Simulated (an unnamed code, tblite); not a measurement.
# The cluster Ti₃H+: one state, many levels

How do method and basis change the picture of the cluster Ti₃H+ (singlet)?

Computed with the unnamed code, Gaussian basis. Level: as each input shows.

The runs, in order: GFN1-xTB, GFN2-xTB, PBE-D4/def2-TZVP, r2SCAN-D4/def2-TZVP, B3LYP-D4/def2-TZVP, B97M-V/def2-TZVP, ωB97M-V/def2-TZVP, BHLYP-D4/def2-TZVP, HF/def2-TZVP, PBE-D4/def2-SVP, PBE0-D4/def2-SVP, HF/6-31G, B3LYP-D4/6-31G, CCSD(T)/def2-TZVPP, MP2/def2-TZVP, RPA/def2-TZVP.

2 further runs of the same task are left out: 1 that didn't finish, 1 set aside as unsound or not needed. Runs told in other sessions of the task aren't counted.

## (1) The relaxed structure

The singlet was relaxed beforehand with r2SCAN-D4/def2-TZVP. At that level it is the lowest of the isomers that a small search found.

4 atoms, charge 1, spin multiplicity 1.

Bond lengths: Ti1–Ti2 2.354 Å, Ti1–Ti3 2.524 Å, Ti1–H4 1.807 Å, Ti2–Ti3 2.354 Å, Ti3–H4 1.808 Å. Angles: Ti2–Ti1–Ti3 57.6°, Ti2–Ti1–H4 103.3°, Ti3–Ti1–H4 45.7°, Ti1–Ti2–Ti3 64.8°, Ti1–Ti3–Ti2 57.6°, Ti1–Ti3–H4 45.7°, Ti2–Ti3–H4 103.3°, Ti1–H4–Ti3 88.6°.

Geometry (Å):

```xyz
4
HTi3
Ti    0.3317    1.0303    0.6712
Ti   -1.3767    0.7386   -0.9218
Ti   -0.0684   -1.1714   -0.4954
H     1.1135   -0.5975    0.7460
```

No spin-orbit coupling is included. The ion is computed in the gas phase, without counter-ions or solvent.

PBE0-D4/def2-TZVP was run before; its log isn't repeated, and its numbers join the tables.

## (2) GFN1-xTB

Tight binding, by tblite at 300 K electronic temperature and without a spin-polarisation term:

```python
tblite.interface.Calculator('GFN1-xTB', numbers, positions, charge=1, uhf=0).singlepoint()
```

Energy -106.1760 eV, HOMO -14.92 eV, LUMO -14.90 eV.

## (3) GFN2-xTB

Tight binding, by tblite at 300 K electronic temperature and without a spin-polarisation term:

```python
tblite.interface.Calculator('GFN2-xTB', numbers, positions, charge=1, uhf=0).singlepoint()
```

Energy -124.7978 eV, HOMO -12.38 eV, LUMO -12.32 eV.

## (4) PBE-D4/def2-TZVP

start.molden holds the orbitals of an earlier run on this state, given as this run's starting guess.

The input, in.yaml:

```yaml
crystal:
  periodic: [false, false, false]
  atoms:
    - {symbol: Ti, position_ang: [0.331674, 1.030337, 0.671175]}
    - {symbol: Ti, position_ang: [-1.376698, 0.738626, -0.921809]}
    - {symbol: Ti, position_ang: [-0.068416, -1.171445, -0.495383]}
    - {symbol: H, position_ang: [1.113450, -0.597518, 0.746027]}
basis:
  gaussian: {orbitals: def2-TZVP, initial_orbitals: start.molden}
total_charge: 1
hamiltonian: {xc: pbe, dispersion: d4}
scf: {omitted_lower_state_checks: [starts]}
output: {orbitals: {seedname: orbitals}}
```

Launch:

```
$ dft run in.yaml --threads 4 --pin off --events-out ev --progress --plain --max-ram 3916MiB
```

Output:

```text
Functional definition: PBE
  name "PBE"
  cite "Perdew, Burke & Ernzerhof, Phys. Rev. Lett. 77, 3865 (1996) doi:10.1103/PhysRevLett.77.3865"
  parent pbe
  parameter kappa = 0.804
  parameter beta = 0.06672455060314922
  exchange = pbe_x(kappa = kappa, mu = beta*pi^2/3)
  correlation = pbe_c(beta = beta)
these checks for a lower state are left out or cut short: starts
1283 factors; their error is unknown
mean field evaluation 1: about -69332.7311 eV, gradient 1.1e1 eV
mean field evaluation 2: about -69332.9836 eV, gradient 3.9e-1 eV
mean field evaluation 4: about -69332.9835 eV, gradient 1.2e-1 eV
mean field evaluation 8: about -69332.9835 eV, gradient 1.9e-5 eV
mean field evaluation 16: about -69332.9835 eV, gradient 6.4e-5 eV
mean field -69332.98352379 eV, -2547.9401489151 hartree, gradient 2.1e-6 eV, S^2 0.000000; 0 other end points of the search recorded, 0 dependent functions left out
reference -69332.98356762 eV, -2547.9401505259 hartree; 33, 33 occupied and 108, 108 virtual orbitals, 1283 factors
Total energy: -69333.09570783 eV, -2547.9442716025 hartree
Checks for a lower state left out: starts
```

It took 4.6 s on 4 threads of Intel Xeon Platinum 8175M at 2.50GHz, shared host.

HOMO -7.98 eV, LUMO -7.86 eV.

## (5) r2SCAN-D4/def2-TZVP

in.yaml: that of step 4 with these lines changed.

```diff
@@ -10,3 +10,3 @@
 total_charge: 1
-hamiltonian: {xc: pbe, dispersion: d4}
+hamiltonian: {xc: r2scan, dispersion: d4}
 scf: {omitted_lower_state_checks: [starts]}
```

Same command.

Output (excerpt; [...] marks lines left out):

```text
Functional definition: r2SCAN
  name "r2SCAN"
  cite "Furness, Kaplan, Ning, Perdew & Sun, J. Phys. Chem. Lett. 11, 8208 (2020) doi:10.1021/acs.jpclett.0c02405"
  cite "Furness, Kaplan, Ning, Perdew & Sun, J. Phys. Chem. Lett. 11, 9248 (2020) doi:10.1021/acs.jpclett.0c03077"
  parent r2scan
[...]
1283 factors; their error is unknown
[...]
mean field -69347.24296291 eV, -2548.4641736373 hartree, gradient 1.1e-5 eV, S^2 0.000000; 0 other end points of the search recorded, 0 dependent functions left out
reference -69347.24297781 eV, -2548.4641741851 hartree; 33, 33 occupied and 108, 108 virtual orbitals, 1283 factors
Total energy: -69347.26256018 eV, -2548.4648938239 hartree
Checks for a lower state left out: starts
```

Run time: 8 s. Hardware: 4 threads of Intel Xeon Platinum 8175M at 2.50GHz, shared host.

From the report: HOMO -7.92 eV, LUMO -7.49 eV.

## (6) B3LYP-D4/def2-TZVP

in.yaml: that of step 5 with these lines changed.

```diff
@@ -10,4 +10,4 @@
 total_charge: 1
-hamiltonian: {xc: r2scan, dispersion: d4}
+hamiltonian: {xc: {name: B3LYP}, dispersion: d4}
 scf: {omitted_lower_state_checks: [starts]}
-output: {orbitals: {seedname: orbitals}}
+output: {forces: true, orbitals: {seedname: orbitals}}
```

Same command.

Output (excerpt; [...] marks lines left out):

```text
Functional definition: B3LYP
  name "B3LYP"
  cite "Stephens, Devlin, Chabalowski & Frisch, J. Phys. Chem. 98, 11623 (1994) doi:10.1021/j100096a001"
  cite "Becke, Phys. Rev. A 38, 3098 (1988) doi:10.1103/PhysRevA.38.3098"
  cite "Lee, Yang & Parr, Phys. Rev. B 37, 785 (1988) doi:10.1103/PhysRevB.37.785"
  cite "Vosko, Wilk & Nusair, Can. J. Phys. 58, 1200 (1980) doi:10.1139/p80-159"
[...]
1256 factors; integrals over basis functions are off by at most 9.0e-4 eV
[...]
mean field -69350.48620233 eV, -2548.5833604876 hartree, gradient 9.1e-6 eV, S^2 0.000000; 0 other end points of the search recorded, 0 dependent functions left out
[...]
reference -69350.48642019 eV, -2548.5833684941 hartree; 33, 33 occupied and 108, 108 virtual orbitals, 1256 factors
Total energy: -69350.67409334 eV, -2548.5902653550 hartree
Atom 0 at     0.331674     1.030337     0.671175 Å, force    -0.147571    -0.114867    -0.170756 eV/Å
Atom 1 at    -1.376698     0.738626    -0.921809 Å, force     0.171982    -0.092881     0.114719 eV/Å
Atom 2 at    -0.068416    -1.171445    -0.495383 Å, force    -0.083197     0.240104     0.017206 eV/Å
Atom 3 at     1.113450    -0.597518     0.746027 Å, force     0.058785    -0.032356     0.038831 eV/Å
Dipole moment:    -0.070844     0.038047    -0.047619 e Å
Checks for a lower state left out: starts
```

Wall time 8 s (4 threads of Intel Xeon Platinum 8175M at 2.50GHz, shared host).

From the report: HOMO -8.58 eV, LUMO -6.75 eV.

## (7) B97M-V/def2-TZVP

in.yaml: that of step 6 with these lines changed.

```diff
@@ -10,4 +10,4 @@
 total_charge: 1
-hamiltonian: {xc: {name: B3LYP}, dispersion: d4}
+hamiltonian: {xc: {name: B97M-V}}
 scf: {omitted_lower_state_checks: [starts]}
-output: {forces: true, orbitals: {seedname: orbitals}}
+output: {orbitals: {seedname: orbitals}}
```

Same command.

Output (excerpt; [...] marks lines left out):

```text
Functional definition: B97M-V
  name "B97M-V"
  cite "Mardirossian & Head-Gordon, J. Chem. Phys. 142, 074111 (2015) doi:10.1063/1.4907719"
  cite "Becke, J. Chem. Phys. 107, 8554 (1997) doi:10.1063/1.475007"
  cite "Vydrov & Van Voorhis, J. Chem. Phys. 133, 244103 (2010) doi:10.1063/1.3521275"
  # Of w^i u^j: cxij and so on, Table III.
[...]
  gx(w, u) = cx00 + cx01*u + cx02*u^2 + (cx10 + cx11*u)*w
  gss(w, u) = css00 + css02*u^2 + css10*w + (css32*w^3 + css42*w^4)*u^2
  gos(w, u) = cos00 + cos01*u + cos03*u^3 + cos10*w + cos32*w^3*u^2
[...]
      + integral(e_c_pw_mod_opposite_spin*gos(b97_w_opposite, b97_u_opposite)) + vv10(b, c)
[...]
1283 factors; their error is unknown
[...]
mean field -69332.18905021 eV, -2547.9109525495 hartree, gradient 4.3e-6 eV, S^2 0.000000; 0 other end points of the search recorded, 0 dependent functions left out
reference -69332.18911447 eV, -2547.9109549113 hartree; 33, 33 occupied and 108, 108 virtual orbitals, 1283 factors
Total energy: -69332.18911447 eV, -2547.9109549113 hartree
Checks for a lower state left out: starts
```

It took 15 s on 4 threads of Intel Xeon Platinum 8175M at 2.50GHz, shared host.

HOMO -8.05 eV, LUMO -7.47 eV.

## (8) ωB97M-V/def2-TZVP

in.yaml: that of step 7 with these lines changed.

```diff
@@ -10,3 +10,3 @@
 total_charge: 1
-hamiltonian: {xc: {name: B97M-V}}
+hamiltonian: {xc: {name: wB97M-V}}
 scf: {omitted_lower_state_checks: [starts]}
```

The command is unchanged.

Output (excerpt; [...] marks lines left out):

```text
Functional definition: wB97M-V
  name "wB97M-V"
  cite "Mardirossian & Head-Gordon, J. Chem. Phys. 144, 214110 (2016) doi:10.1063/1.4952647"
  cite "Becke, J. Chem. Phys. 107, 8554 (1997) doi:10.1063/1.475007"
  cite "Vydrov & Van Voorhis, J. Chem. Phys. 133, 244103 (2010) doi:10.1063/1.3521275"
  # Of w^i u^j: cxij and so on, Table III.
[...]
  gx(w, u) = 1 - cx + cx01*u + cx10*w
  gss(w, u) = css00 + css04*u^4 + css10*w + css20*w^2 + css43*w^4*u^3
  gos(w, u) = cos00 + cos10*w + (cos20 + cos21*u)*w^2 + (cos60 + cos61*u)*w^6
[...]
      + integral(e_c_pw_mod_opposite_spin*gos(b97_w_opposite, b97_u_opposite)) + vv10(b, c)
[...]
1397 factors; their error is unknown
291 factors; integrals over basis functions are off by at most 1.1e-5 eV
[...]
mean field -69342.83650403 eV, -2548.3022392603 hartree, gradient 7.9e-6 eV, S^2 0.000000; 0 other end points of the search recorded, 0 dependent functions left out
reference -69342.83655735 eV, -2548.3022412199 hartree; 33, 33 occupied and 108, 108 virtual orbitals, 1397 factors
Total energy: -69342.83655735 eV, -2548.3022412199 hartree
Checks for a lower state left out: starts
```

Wall time 57 s (4 threads of Intel Xeon Platinum 8175M at 2.50GHz, shared host); peak memory 0.74 GiB.

From the report: HOMO -10.46 eV, LUMO -4.77 eV.

## (9) BHLYP-D4/def2-TZVP

in.yaml: that of step 8 with these lines changed.

```diff
@@ -10,3 +10,3 @@
 total_charge: 1
-hamiltonian: {xc: {name: wB97M-V}}
+hamiltonian: {xc: {name: BHLYP}, dispersion: d4}
 scf: {omitted_lower_state_checks: [starts]}
```

Launched as before.

Output:

```text
Functional definition: BHLYP
  name "BHLYP"
  cite "Becke, J. Chem. Phys. 98, 1372 (1993) doi:10.1063/1.464304"
  cite "Becke, Phys. Rev. A 38, 3098 (1988) doi:10.1103/PhysRevA.38.3098"
  cite "Lee, Yang & Parr, Phys. Rev. B 37, 785 (1988) doi:10.1103/PhysRevB.37.785"
  parameter a = 0.5
  exchange = (1 - a)*b88_x + a*exact_x
  correlation = lyp_c
these checks for a lower state are left out or cut short: starts
1604 factors; their error is unknown
mean field evaluation 1: about -69342.9744 eV, gradient 9.3e0 eV
mean field evaluation 2: about -69343.2478 eV, gradient 7.4e-1 eV
mean field evaluation 4: about -69343.3231 eV, gradient 3.9e-1 eV
mean field evaluation 8: about -69344.0901 eV, gradient 6.0e-3 eV
mean field evaluation 16: about -69344.0901 eV, gradient 1.4e-5 eV
mean field -69344.09012843 eV, -2548.3483091075 hartree, gradient 8.2e-6 eV, S^2 0.000000; 0 other end points of the search recorded, 0 dependent functions left out
reference -69344.09027501 eV, -2548.3483144940 hartree; 33, 33 occupied and 108, 108 virtual orbitals, 1604 factors
Total energy: -69344.31599663 eV, -2548.3566096107 hartree
Checks for a lower state left out: starts
```

It took 15 s on 4 threads of Intel Xeon Platinum 8175M at 2.50GHz, shared host; peak memory 0.59 GiB.

HOMO -9.42 eV, LUMO -5.73 eV.

## (10) HF/def2-TZVP

in.yaml: that of step 9 with these lines changed.

```diff
@@ -10,3 +10,3 @@
 total_charge: 1
-hamiltonian: {xc: {name: BHLYP}, dispersion: d4}
+hamiltonian: {xc: hf}
 scf: {omitted_lower_state_checks: [starts]}
```

The command is unchanged.

Output:

```text
Functional definition: HF
  name "HF"
  cite "Fock, Z. Phys. 61, 126 (1930) doi:10.1007/BF01340294"
  parent pbe
  exchange = exact_x
  correlation = 0
these checks for a lower state are left out or cut short: starts
1811 factors; their error is unknown
mean field evaluation 1: about -69254.1921 eV, gradient 3.1e1 eV
mean field evaluation 2: about -69257.2922 eV, gradient 5.0e0 eV
mean field evaluation 4: about -69258.6013 eV, gradient 2.9e0 eV
mean field evaluation 8: about -69260.5120 eV, gradient 4.5e-1 eV
mean field evaluation 16: about -69260.6222 eV, gradient 2.3e-1 eV
mean field evaluation 32: about -69260.6203 eV, gradient 4.9e-5 eV
mean field -69260.62025503 eV, -2545.2808478379 hartree, gradient 9.5e-6 eV, S^2 0.000000; 0 other end points of the search recorded, 0 dependent functions left out
reference -69260.62025503 eV, -2545.2808478379 hartree; 33, 33 occupied and 108, 108 virtual orbitals, 1811 factors
Total energy: -69260.62025503 eV, -2545.2808478379 hartree
Checks for a lower state left out: starts
```

It took 13 s on 4 threads of Intel Xeon Platinum 8175M at 2.50GHz, shared host; peak memory 0.57 GiB.

Report: HOMO -10.50 eV, LUMO -4.16 eV.

(Part 1 of 2 ends here.)
